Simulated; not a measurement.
For bcc K, PBE-D3(BJ) (PAW) gives:

```
Property                               Value
------------------------------  ------------
equilibrium lattice constant a       5.163 Å
bulk modulus B0                     4.15 GPa
cohesive energy                 0.99 eV/atom
```

Question: What does Hartree–Fock (plane waves, PAW) give for the same quantities?

Answer: 
- lattice constant a: 5.791 Å (goes up by 12 %)
- bulk modulus: 2.17 GPa (drops by 48 %)
- cohesive energy: 0.12 eV/atom (drops by 0.87 eV/atom)

For comparison: lattice constant a 5.212 Å (measured, low-temperature or extrapolated to 0 K; zero-point anharmonic expansion removed; as tabulated in Csonka et al. (2009), arXiv:0903.4037); bulk modulus 3.75 GPa (measured, corrected for temperature and zero-point phonon effects; as tabulated in Levämäki et al. (2014), arXiv:1402.3671); cohesive energy 0.94 ± 0.008 eV/atom (measured, from 0 K enthalpies of formation; zero-point vibration energy (9/8 kB θD) added; as tabulated in Csonka et al. (2009), arXiv:0903.4037).

Changes are worked out from the printed values.

Unless a cell is named, each level is at its own relaxed cell (PBE-D3(BJ) 68.81, Hartree–Fock 97.12 Å³/atom).

Caveats: the Hartree–Fock lattice constant is over a tenth longer than the measured one, in the same bcc phase: Hartree–Fock leaves out electron correlation, which gives much of the binding in alkali metals. The program's density-functional and Hartree–Fock values are scalar-relativistic unless marked +SOC, with PAW data made under PBE.
